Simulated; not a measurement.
# C4H8O: one molecule under many settings

Aim: run C4H8O under a spread of inputs, and see what each costs and gives.

Method: the settings change from run to run; program: unnamed code, Gaussian basis.

### Step 1. The relaxed structure

An earlier PBE0-D4 in a triple-zeta def2 set relaxation fixed the geometry.

13 atoms, charge 0, spin multiplicity 1.

Atoms are counted from 1 here; the program's logs count them from 0.

Bond lengths: C1–C2 1.502 Å, C1–H6 1.092 Å, C1–H7 1.094 Å, C1–H8 1.092 Å, C2–C3 1.534 Å, C2–O5 1.442 Å, C2–H9 1.099 Å, C3–C4 1.528 Å, C3–H10 1.089 Å, C3–H11 1.091 Å, C4–O5 1.433 Å, C4–H12 1.093 Å, C4–H13 1.096 Å. Angles: C2–C1–H6 110.6°, C2–C1–H7 110.3°, C2–C1–H8 110.6°, H6–C1–H7 108.8°, H6–C1–H8 108.4°, H7–C1–H8 108.2°, C1–C2–C3 118.9°, C1–C2–O5 112.8°, C1–C2–H9 110.2°, C3–C2–O5 91.1°, C3–C2–H9 112.5°, O5–C2–H9 109.8°, C2–C3–C4 84.4°, C2–C3–H10 117.0°, C2–C3–H11 113.1°, C4–C3–H10 117.1°, C4–C3–H11 113.9°, H10–C3–H11 109.6° and more.

### Step 2. revPBE/STO-3G

Set apart from the defaults: unrestricted orbitals, D3(BJ) dispersion.

Input file in.yaml:

```yaml
crystal:
  periodic: [false, false, false]
  atoms:
    - {symbol: C, position_ang: [-0.993877, 1.222858, 0.670826]}
    - {symbol: C, position_ang: [-0.126722, 0.509561, -0.326698]}
    - {symbol: C, position_ang: [1.018046, -0.374033, 0.185001]}
    - {symbol: C, position_ang: [0.361951, -1.459707, -0.667404]}
    - {symbol: O, position_ang: [-0.779685, -0.630629, -0.919982]}
    - {symbol: H, position_ang: [-1.313079, 0.538864, 1.460584]}
    - {symbol: H, position_ang: [-0.444941, 2.052698, 1.124927]}
    - {symbol: H, position_ang: [-1.884154, 1.628274, 0.184422]}
    - {symbol: H, position_ang: [0.197884, 1.204583, -1.113390]}
    - {symbol: H, position_ang: [2.030423, -0.076109, -0.084127]}
    - {symbol: H, position_ang: [0.965325, -0.562707, 1.258055]}
    - {symbol: H, position_ang: [0.088272, -2.391712, -0.165211]}
    - {symbol: H, position_ang: [0.900856, -1.696739, -1.592305]}
basis:
  gaussian: {orbitals: STO-3G}
magnetization: {spin_polarized: true, initial_magnetization: 0}
hamiltonian: {xc: {name: revPBE}, dispersion: d3bj}
```

Run with:

```bash
dft run in.yaml --threads 4 --pin off --events-out ev --progress --plain --max-ram 10444MiB
```

Log:

```text
Functional definition: revPBE
  name "revPBE"
  cite "Zhang & Yang, Phys. Rev. Lett. 80, 890 (1998) doi:10.1103/PhysRevLett.80.890"
  cite "Perdew, Burke & Ernzerhof, Phys. Rev. Lett. 77, 3865 (1996) doi:10.1103/PhysRevLett.77.3865"
  parameter kappa = 1.245
  parameter beta = 0.06672455060314922
  exchange = pbe_x(kappa = kappa, mu = beta*pi^2/3)
  correlation = pbe_c(beta = beta)
468 factors; integrals over basis functions are off by at most 4.5e-5 eV
mean field evaluation 1: about -6243.3496 eV, gradient 1.1e1 eV
mean field evaluation 2: about -6242.4748 eV, gradient 1.7e1 eV
mean field evaluation 4: about -6243.9967 eV, gradient 4.2e-1 eV
mean field evaluation 8: about -6243.8507 eV, gradient 6.0e-3 eV
mean field -6243.85073786 eV, -229.4572823824 hartree, gradient 2.9e-5 eV, S^2 0.000000; 0 other end points of the search recorded, 0 dependent functions left out
reference -6243.85076804 eV, -229.4572834914 hartree; 20, 20 occupied and 13, 13 virtual orbitals, 468 factors
Total energy: -6244.48117389 eV, -229.4804504790 hartree
```

It took 0.5 s on 4 threads of Intel Xeon Platinum 8488C, shared host.

⟨S²⟩ 0.000.

### Step 3. rPW86-PBE/def2-mTZVPP

Options: multiplicity 3, restricted open-shell orbitals, rVV10 dispersion.

in.yaml, as its differences from that of step 2:

```diff
@@ -17,4 +17,5 @@
 basis:
-  gaussian: {orbitals: STO-3G}
-magnetization: {spin_polarized: true, initial_magnetization: 0}
-hamiltonian: {xc: {name: revPBE}, dispersion: d3bj}
+  gaussian: {orbitals: def2-mTZVPP}
+magnetization: {spin_polarized: false, initial_magnetization: 2}
+hamiltonian: {xc: {name: rPW86-PBE}, dispersion: rvv10}
+output: {forces: true}
```

The command is unchanged.

Log, cut to the lines that bear on the results:

```text
Functional definition: rPW86-PBE+rVV10
  name "rPW86-PBE+rVV10"
  cite "Murray, Lee & Langreth, J. Chem. Theory Comput. 5, 2754 (2009) doi:10.1021/ct900365q"
  cite "Perdew, Burke & Ernzerhof, Phys. Rev. Lett. 77, 3865 (1996) doi:10.1103/PhysRevLett.77.3865"
  cite "Vydrov & Van Voorhis, J. Chem. Phys. 133, 244103 (2010) doi:10.1063/1.3521275"
  cite "Sabatini, Gorni & de Gironcoli, Phys. Rev. B 87, 041108(R) (2013) doi:10.1103/PhysRevB.87.041108"
  parent "pbe"
[...]
1351 factors; their error is unknown
[...]
mean field -6329.90868926 eV, -232.6198537641 hartree, gradient 1.7e-5 eV, S^2 2.000000; 6 other end points of the search recorded, 0 dependent functions left out
[...]
reference -6329.90879249 eV, -232.6198575579 hartree; 21, 19 occupied and 119, 121 virtual orbitals, 1351 factors
Total energy: -6329.90879249 eV, -232.6198575579 hartree
[...]
Atom 3 at     0.361951    -1.459707    -0.667404 Å, force     4.009680    -3.550905     1.383688 eV/Å
Atom 4 at    -0.779685    -0.630629    -0.919982 Å, force    -3.725732     0.442015    -1.852216 eV/Å
Atom 5 at    -1.313079     0.538864     1.460584 Å, force    -0.051466    -0.082934     0.097175 eV/Å
Atom 6 at    -0.444941     2.052698     1.124927 Å, force     0.183024     0.297981     0.214128 eV/Å
Atom 7 at    -1.884154     1.628274     0.184422 Å, force    -0.283195     0.145542     0.160731 eV/Å
Atom 8 at     0.197884     1.204583    -1.113390 Å, force    -0.091478     0.068157    -0.314698 eV/Å
Atom 9 at     2.030423    -0.076109    -0.084127 Å, force     0.105082     0.036292    -0.186302 eV/Å
Atom 10 at     0.965325    -0.562707     1.258055 Å, force    -0.163593    -0.082773     0.226654 eV/Å
Atom 11 at     0.088272    -2.391712    -0.165211 Å, force    -0.302496    -0.388472    -0.278648 eV/Å
Atom 12 at     0.900856    -1.696739    -1.592305 Å, force    -0.100452    -0.295454    -0.321915 eV/Å
Dipole moment:     0.144882     0.254676     0.177682 e Å
```

Wall time 11 s (4 threads of Intel Xeon Platinum 8488C, shared host); peak memory 0.39 GiB.

Largest force 5.532 eV/Å, dipole 1.65 D.

### Step 4. B97M-V/aug-cc-pVDZ

Set apart from the defaults: unrestricted orbitals, coordinates scaled by 0.92.

Input file in.yaml:

```yaml
crystal:
  periodic: [false, false, false]
  atoms:
    - {symbol: C, position_ang: [-0.914367, 1.125030, 0.617160]}
    - {symbol: C, position_ang: [-0.116584, 0.468796, -0.300562]}
    - {symbol: C, position_ang: [0.936602, -0.344111, 0.170201]}
    - {symbol: C, position_ang: [0.332995, -1.342930, -0.614011]}
    - {symbol: O, position_ang: [-0.717311, -0.580179, -0.846383]}
    - {symbol: H, position_ang: [-1.208033, 0.495755, 1.343737]}
    - {symbol: H, position_ang: [-0.409345, 1.888482, 1.034933]}
    - {symbol: H, position_ang: [-1.733422, 1.498012, 0.169668]}
    - {symbol: H, position_ang: [0.182053, 1.108217, -1.024319]}
    - {symbol: H, position_ang: [1.867990, -0.070020, -0.077397]}
    - {symbol: H, position_ang: [0.888099, -0.517690, 1.157411]}
    - {symbol: H, position_ang: [0.081210, -2.200375, -0.151994]}
    - {symbol: H, position_ang: [0.828788, -1.561000, -1.464921]}
basis:
  gaussian: {orbitals: aug-cc-pVDZ}
magnetization: {spin_polarized: true, initial_magnetization: 0}
hamiltonian: {xc: {name: B97M-V}}
```

Launched as before.

Log, cut to the lines that bear on the results:

```text
Functional definition: B97M-V
  name "B97M-V"
  cite "Mardirossian & Head-Gordon, J. Chem. Phys. 142, 074111 (2015) doi:10.1063/1.4907719"
  cite "Becke, J. Chem. Phys. 107, 8554 (1997) doi:10.1063/1.475007"
  cite "Vydrov & Van Voorhis, J. Chem. Phys. 133, 244103 (2010) doi:10.1063/1.3521275"
  # Of w^i u^j: cxij and so on, Table III.
[...]
  gx(w, u) = cx00 + cx01*u + cx02*u^2 + (cx10 + cx11*u)*w
  gss(w, u) = css00 + css02*u^2 + css10*w + (css32*w^3 + css42*w^4)*u^2
  gos(w, u) = cos00 + cos01*u + cos03*u^3 + cos10*w + cos32*w^3*u^2
[...]
      + integral(e_c_pw_mod_opposite_spin*gos(b97_w_opposite, b97_u_opposite)) + vv10(b, c)
1615 factors; their error is unknown
[...]
mean field -6322.06458066 eV, -232.3315880900 hartree, gradient 1.2e-5 eV, S^2 0.000000; 0 other end points of the search recorded, 0 dependent functions left out
reference -6322.06475158 eV, -232.3315943713 hartree; 20, 20 occupied and 167, 167 virtual orbitals, 1615 factors
Total energy: -6322.06475158 eV, -232.3315943713 hartree
```

Run time: 7.5 s. Hardware: 4 threads of Intel Xeon Platinum 8488C, shared host; peak memory 0.51 GiB.

⟨S²⟩ 0.000.

### Step 5. r2SCANh/6-31G*

Options: a grid of angular degree 11, D3(BJ) dispersion.

Input file in.yaml:

```yaml
crystal:
  periodic: [false, false, false]
  atoms:
    - {symbol: C, position_ang: [-0.993877, 1.222858, 0.670826]}
    - {symbol: C, position_ang: [-0.126722, 0.509561, -0.326698]}
    - {symbol: C, position_ang: [1.018046, -0.374033, 0.185001]}
    - {symbol: C, position_ang: [0.361951, -1.459707, -0.667404]}
    - {symbol: O, position_ang: [-0.779685, -0.630629, -0.919982]}
    - {symbol: H, position_ang: [-1.313079, 0.538864, 1.460584]}
    - {symbol: H, position_ang: [-0.444941, 2.052698, 1.124927]}
    - {symbol: H, position_ang: [-1.884154, 1.628274, 0.184422]}
    - {symbol: H, position_ang: [0.197884, 1.204583, -1.113390]}
    - {symbol: H, position_ang: [2.030423, -0.076109, -0.084127]}
    - {symbol: H, position_ang: [0.965325, -0.562707, 1.258055]}
    - {symbol: H, position_ang: [0.088272, -2.391712, -0.165211]}
    - {symbol: H, position_ang: [0.900856, -1.696739, -1.592305]}
basis:
  gaussian: {orbitals: "6-31G*", final_grid: {core_spheres: 5, valence_spheres: 4, degree: 11}}
hamiltonian: {xc: {name: r2SCANh}, dispersion: d3bj}
output: {forces: true}
```

The command is unchanged.

Log, cut to the lines that bear on the results:

```text
Warning: the engine holds no damping parameters fitted to this dispersion correction and functional, so the run takes those fitted to r2scanh beside the three-body term, which d3bj leaves out (hamiltonian.dispersion, under Limitations)
Functional definition: r2SCANh
  name "r2SCANh"
  cite "Bursch, Neugebauer, Ehlert & Grimme, J. Chem. Phys. 156, 134105 (2022) doi:10.1063/5.0086040"
  cite "Furness, Kaplan, Ning, Perdew & Sun, J. Phys. Chem. Lett. 11, 8208 (2020) doi:10.1021/acs.jpclett.0c02405"
  cite "Furness, Kaplan, Ning, Perdew & Sun, J. Phys. Chem. Lett. 11, 9248 (2020) doi:10.1021/acs.jpclett.0c03077"
  parent r2scan
[...]
964 factors; integrals over basis functions are off by at most 5.8e-4 eV
[...]
mean field -6320.43092826 eV, -232.2715524716 hartree, gradient 8.0e-6 eV, S^2 0.000000; 0 other end points of the search recorded, 0 dependent functions left out
[...]
reference -6320.43094427 eV, -232.2715530599 hartree; 20, 20 occupied and 71, 71 virtual orbitals, 964 factors
[...]
Atom 2 at     1.018046    -0.374033     0.185001 Å, force    -0.112458     0.185277     0.045297 eV/Å
Atom 3 at     0.361951    -1.459707    -0.667404 Å, force     0.119608    -0.052939    -0.019553 eV/Å
Atom 4 at    -0.779685    -0.630629    -0.919982 Å, force    -0.405553    -0.037756    -0.090349 eV/Å
Atom 5 at    -1.313079     0.538864     1.460584 Å, force    -0.083777    -0.021228     0.095113 eV/Å
Atom 6 at    -0.444941     2.052698     1.124927 Å, force     0.018507     0.031993     0.076952 eV/Å
Atom 7 at    -1.884154     1.628274     0.184422 Å, force    -0.112059     0.033671     0.015436 eV/Å
Atom 8 at     0.197884     1.204583    -1.113390 Å, force     0.072903     0.028004    -0.073900 eV/Å
Atom 9 at     2.030423    -0.076109    -0.084127 Å, force     0.096779     0.004064     0.003682 eV/Å
Atom 10 at     0.965325    -0.562707     1.258055 Å, force     0.113826    -0.084540     0.153830 eV/Å
Atom 11 at     0.088272    -2.391712    -0.165211 Å, force     0.012195    -0.066535     0.020682 eV/Å
Atom 12 at     0.900856    -1.696739    -1.592305 Å, force     0.063141    -0.093267    -0.122385 eV/Å
Dipole moment:     0.320045     0.085814     0.197777 e Å
```

It took 0.8 s on 4 threads of Intel Xeon Platinum 8488C, shared host.

Largest force 0.417 eV/Å, dipole 1.85 D.

### Step 6. r2SCAN/def2-TZVPD

in.yaml, as its differences from that of step 5:

```diff
@@ -17,4 +17,4 @@
 basis:
-  gaussian: {orbitals: "6-31G*", final_grid: {core_spheres: 5, valence_spheres: 4, degree: 11}}
-hamiltonian: {xc: {name: r2SCANh}, dispersion: d3bj}
+  gaussian: {orbitals: def2-TZVPD}
+hamiltonian: {xc: {name: r2SCAN}}
 output: {forces: true}
```

Same command.

Log, cut to the lines that bear on the results:

```text
Functional definition: r2SCAN
  name "r2SCAN"
  cite "Furness, Kaplan, Ning, Perdew & Sun, J. Phys. Chem. Lett. 11, 8208 (2020) doi:10.1021/acs.jpclett.0c02405"
  cite "Furness, Kaplan, Ning, Perdew & Sun, J. Phys. Chem. Lett. 11, 9248 (2020) doi:10.1021/acs.jpclett.0c03077"
  parent r2scan
[...]
1288 factors; their error is unknown
[...]
mean field -6323.32199774 eV, -232.3777973152 hartree, gradient 3.4e-5 eV, S^2 0.000000; 0 other end points of the search recorded, 0 dependent functions left out
[...]
reference -6323.32201334 eV, -232.3777978888 hartree; 20, 20 occupied and 240, 240 virtual orbitals, 1288 factors
Total energy: -6323.32201334 eV, -232.3777978888 hartree
Atom 0 at    -0.993877     1.222858     0.670826 Å, force    -0.061980     0.035812     0.055563 eV/Å
Atom 1 at    -0.126722     0.509561    -0.326698 Å, force     0.134263     0.339070     0.083097 eV/Å
[...]
Atom 3 at     0.361951    -1.459707    -0.667404 Å, force     0.260750    -0.298738     0.014019 eV/Å
Atom 4 at    -0.779685    -0.630629    -0.919982 Å, force    -0.513685    -0.099348    -0.215697 eV/Å
Atom 5 at    -1.313079     0.538864     1.460584 Å, force    -0.002077    -0.010791     0.008465 eV/Å
Atom 6 at    -0.444941     2.052698     1.124927 Å, force     0.006036     0.009318     0.001312 eV/Å
Atom 7 at    -1.884154     1.628274     0.184422 Å, force    -0.009924     0.006344    -0.005655 eV/Å
Atom 8 at     0.197884     1.204583    -1.113390 Å, force     0.014340     0.033658    -0.045426 eV/Å
Atom 9 at     2.030423    -0.076109    -0.084127 Å, force     0.022747     0.004142     0.000496 eV/Å
Atom 10 at     0.965325    -0.562707     1.258055 Å, force    -0.005042    -0.001865     0.022979 eV/Å
Atom 11 at     0.088272    -2.391712    -0.165211 Å, force    -0.017683    -0.029447     0.002814 eV/Å
Atom 12 at     0.900856    -1.696739    -1.592305 Å, force     0.011575    -0.003604    -0.040009 eV/Å
Dipole moment:     0.308344     0.091487     0.186138 e Å
```

Wall time 3.9 s (4 threads of Intel Xeon Platinum 8488C, shared host); peak memory 0.36 GiB.

Largest force 0.566 eV/Å, dipole 1.78 D.

### Step 7. LC-wPBE/def2-TZVPD

This run has atoms shaken by 0.08 Å, relativity set to none.

Input file in.yaml:

```yaml
crystal:
  periodic: [false, false, false]
  atoms:
    - {symbol: C, position_ang: [-1.077264, 1.326011, 0.656106]}
    - {symbol: C, position_ang: [-0.225469, 0.576571, -0.345449]}
    - {symbol: C, position_ang: [1.176805, -0.310316, 0.114151]}
    - {symbol: C, position_ang: [0.202272, -1.463646, -0.672050]}
    - {symbol: O, position_ang: [-0.829525, -0.701873, -1.098443]}
    - {symbol: H, position_ang: [-1.254878, 0.570025, 1.325828]}
    - {symbol: H, position_ang: [-0.353836, 2.010727, 1.165529]}
    - {symbol: H, position_ang: [-1.748265, 1.580462, 0.198730]}
    - {symbol: H, position_ang: [0.160682, 1.359948, -0.959875]}
    - {symbol: H, position_ang: [1.978032, -0.103453, -0.167255]}
    - {symbol: H, position_ang: [1.039595, -0.504205, 1.299838]}
    - {symbol: H, position_ang: [0.104878, -2.496638, -0.037593]}
    - {symbol: H, position_ang: [0.868898, -1.834397, -1.601129]}
basis:
  gaussian: {orbitals: def2-TZVPD}
hamiltonian: {xc: {name: LC-wPBE}, pseudopotentials: {relativity: none}}
output: {forces: true}
```

The command is unchanged.

Log, cut to the lines that bear on the results:

```text
Functional definition: LC-wPBE
  name "LC-wPBE"
  cite "Vydrov & Scuseria, J. Chem. Phys. 125, 234109 (2006) doi:10.1063/1.2409292"
  cite "Heyd & Scuseria, J. Chem. Phys. 120, 7274 (2004) doi:10.1063/1.1668634"
  cite "Ernzerhof & Perdew, J. Chem. Phys. 109, 3313 (1998) doi:10.1063/1.476928"
  cite "Perdew, Burke & Ernzerhof, Phys. Rev. Lett. 77, 3865 (1996) doi:10.1103/PhysRevLett.77.3865"
  parent pbe
[...]
1288 factors; their error is unknown
650 factors; integrals over basis functions are off by at most 2.6e-5 eV
[...]
mean field -6317.81689881 eV, -232.1754886612 hartree, gradient 7.8e-5 eV, S^2 0.000000; 0 other end points of the search recorded, 0 dependent functions left out
[...]
reference -6317.81689882 eV, -232.1754886615 hartree; 20, 20 occupied and 240, 240 virtual orbitals, 1288 factors
Total energy: -6317.81689882 eV, -232.1754886615 hartree
[...]
Atom 3 at     0.202272    -1.463646    -0.672050 Å, force     6.545313    -2.894530    -0.041829 eV/Å
Atom 4 at    -0.829525    -0.701873    -1.098443 Å, force    -0.023607     4.005557     2.384675 eV/Å
Atom 5 at    -1.254878     0.570025     1.325828 Å, force    -1.414438    -1.416313     2.254662 eV/Å
Atom 6 at    -0.353836     2.010727     1.165529 Å, force    -1.112310     0.025153    -0.712552 eV/Å
Atom 7 at    -1.748265     1.580462     0.198730 Å, force   -13.497552     6.033383    -8.114014 eV/Å
Atom 8 at     0.160682     1.359948    -0.959875 Å, force    -0.149079    -0.047362    -1.841526 eV/Å
Atom 9 at     1.978032    -0.103453    -0.167255 Å, force    12.675739     3.461395    -4.808893 eV/Å
Atom 10 at     1.039595    -0.504205     1.299838 Å, force     0.898697     0.542050    -2.868308 eV/Å
Atom 11 at     0.104878    -2.496638    -0.037593 Å, force    -0.724113     2.714198    -1.242425 eV/Å
Atom 12 at     0.868898    -1.834397    -1.601129 Å, force    -1.507741     0.606310     1.706997 eV/Å
Dipole moment:     0.263506     0.273162     0.263385 e Å
```

Wall time 3.8 s (4 threads of Intel Xeon Platinum 8488C, shared host); peak memory 0.6 GiB.

Largest force 21.401 eV/Å, dipole 2.22 D.

### Step 8. PBEsol/x2c-TZVPPall

Options: unrestricted orbitals, density fitting with cc-pVTZ-jkfit, a grid of angular degree 11, finite nuclei, D3(BJ) with three-body dispersion.

Input file in.yaml:

```yaml
crystal:
  periodic: [false, false, false]
  atoms:
    - {symbol: C, position_ang: [-0.993877, 1.222858, 0.670826]}
    - {symbol: C, position_ang: [-0.126722, 0.509561, -0.326698]}
    - {symbol: C, position_ang: [1.018046, -0.374033, 0.185001]}
    - {symbol: C, position_ang: [0.361951, -1.459707, -0.667404]}
    - {symbol: O, position_ang: [-0.779685, -0.630629, -0.919982]}
    - {symbol: H, position_ang: [-1.313079, 0.538864, 1.460584]}
    - {symbol: H, position_ang: [-0.444941, 2.052698, 1.124927]}
    - {symbol: H, position_ang: [-1.884154, 1.628274, 0.184422]}
    - {symbol: H, position_ang: [0.197884, 1.204583, -1.113390]}
    - {symbol: H, position_ang: [2.030423, -0.076109, -0.084127]}
    - {symbol: H, position_ang: [0.965325, -0.562707, 1.258055]}
    - {symbol: H, position_ang: [0.088272, -2.391712, -0.165211]}
    - {symbol: H, position_ang: [0.900856, -1.696739, -1.592305]}
basis:
  gaussian: {orbitals: x2c-TZVPPall, fitting: {mean_field: cc-pVTZ-jkfit}, final_grid: {core_spheres: 5, valence_spheres: 4, degree: 11}, nuclear_model: gaussian}
magnetization: {spin_polarized: true, initial_magnetization: 0}
hamiltonian: {xc: {name: PBEsol}, dispersion: d3bjatm}
output: {forces: true}
```

Launched as before.

Log, cut to the lines that bear on the results:

```text
Functional definition: PBEsol
  name "PBEsol"
  cite "Perdew et al., Phys. Rev. Lett. 100, 136406 (2008) doi:10.1103/PhysRevLett.100.136406"
  cite "Perdew, Burke & Ernzerhof, Phys. Rev. Lett. 77, 3865 (1996) doi:10.1103/PhysRevLett.77.3865"
  parent pbesol
[...]
635 factors; integrals over basis functions are off by at most 7.0e-1 eV
[...]
mean field -6296.52552429 eV, -231.3930450794 hartree, gradient 8.3e-5 eV, S^2 0.000000; 0 other end points of the search recorded, 0 dependent functions left out
[...]
reference -6296.52553698 eV, -231.3930455455 hartree; 20, 20 occupied and 247, 247 virtual orbitals, 635 factors
Total energy: -6296.60950677 eV, -231.3961313784 hartree
Relativity: scalar
Atom 0 at    -0.993877     1.222858     0.670826 Å, force     0.356202    -0.197101    -0.514295 eV/Å
[...]
Atom 3 at     0.361951    -1.459707    -0.667404 Å, force     0.223024     0.185681     0.016945 eV/Å
Atom 4 at    -0.779685    -0.630629    -0.919982 Å, force    -0.478108    -0.027746    -0.076888 eV/Å
Atom 5 at    -1.313079     0.538864     1.460584 Å, force    -0.155127    -0.137276     0.296464 eV/Å
Atom 6 at    -0.444941     2.052698     1.124927 Å, force     0.151237     0.218854     0.219651 eV/Å
Atom 7 at    -1.884154     1.628274     0.184422 Å, force    -0.340880     0.114487    -0.083275 eV/Å
Atom 8 at     0.197884     1.204583    -1.113390 Å, force     0.181018     0.184161    -0.324610 eV/Å
Atom 9 at     2.030423    -0.076109    -0.084127 Å, force     0.370984     0.122181    -0.064485 eV/Å
Atom 10 at     0.965325    -0.562707     1.258055 Å, force     0.095265    -0.151327     0.368992 eV/Å
Atom 11 at     0.088272    -2.391712    -0.165211 Å, force    -0.099699    -0.367151     0.133521 eV/Å
Atom 12 at     0.900856    -1.696739    -1.592305 Å, force     0.194977    -0.141056    -0.271530 eV/Å
Dipole moment:     0.290984     0.089964     0.180124 e Å
```

It took 1.6 s on 4 threads of Intel Xeon Platinum 8488C, shared host; peak memory 0.46 GiB.

Largest force 0.656 eV/Å, dipole 1.70 D, ⟨S²⟩ 0.000.

(Part 1 of 2 ends here.)
